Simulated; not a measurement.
Chalcopyrite AgGaS₂ was calculated with r²SCAN (plane waves, PAW).

Numerical settings: plane-wave cutoff 560 eV, 8×8×8 k mesh, Fermi–Dirac smearing 0.01 eV, no spin polarisation, scalar-relativistic PAW data made under PBE.

Shape and atoms are relaxed at each volume.

The direct gap at Γ against volume; x = 100 ln(V/21.523 Å³). One gap is withheld.

```
V (Å³/atom)      x  gap (eV)
-----------  -----  --------
20.662       -4.08     1.704
21.092       -2.02     1.634
21.523        0.00     1.568
21.953        1.98     1.506
22.383        3.92         ?
```

Task: Fit a straight line to the rows shown, give the volume deformation potential and predict the withheld gap.

Result: Means of the 4 rows: x̄ = -1.030, ȳ = 1.6030 eV. Σ(x − x̄)(y − ȳ) = -0.6668 and Σ(x − x̄)² = 20.404, so the slope is -0.0327 eV per unit of x, and dE_g/d ln V = -3.3 eV. At x = 3.92: 1.6030 + (-0.0327) × (3.92 − (-1.030)) = 1.441 eV. The run gives 1.448 eV, 0.007 eV above the line, as the curve bends the same way over all rows.

Measured, for comparison: band gap 2.73 eV (temperature not stated, not corrected to a static lattice, direct or pseudo-direct at Γ; as tabulated in Ghosh et al. (2024), arXiv:2401.16805).

Spin–orbit coupling is not included.

Note: the bulk modulus comes from volumes at which shape and atoms were relaxed.
